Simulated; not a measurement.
## Diamond-structure Ge

All values below come from LC-ωPBE (PAW).

Numerical settings: plane-wave cutoff 500 eV, 12×12×12 k mesh, Fermi–Dirac smearing 0.05 eV, scalar-relativistic PAW data made under PBE.

Cell (relaxed with r²SCAN):

```cif
data_Ge2
_chemical_formula_sum 'Ge2'
_space_group_name_H-M_alt 'P 1'
_space_group_IT_number 1
_cell_length_a 4.01288
_cell_length_b 4.01288
_cell_length_c 4.01288
_cell_angle_alpha 60.000
_cell_angle_beta 60.000
_cell_angle_gamma 60.000
loop_
_space_group_symop_operation_xyz
  'x, y, z'
loop_
_atom_site_label
_atom_site_type_symbol
_atom_site_fract_x
_atom_site_fract_y
_atom_site_fract_z
_atom_site_occupancy
Ge1 Ge 0.00000 0.00000 0.00000 1
Ge2 Ge 0.25000 0.25000 0.25000 1
```

```yaml
band_gap: 4.67 eV (on the SCF k mesh)
```

Measured, for comparison: band gap 0.79 eV (measured zero-point renormalisation of 52 meV added back; as tabulated in Miglio et al. (2020), arXiv:2011.12765).

Note: cell and atoms aren't relaxed at this level (pressure -5.0 GPa).

Spin–orbit coupling is not included.

The computed numbers hold no vibrational or temperature effects.

Cost on a shared machine: roughly 19 core-minutes.
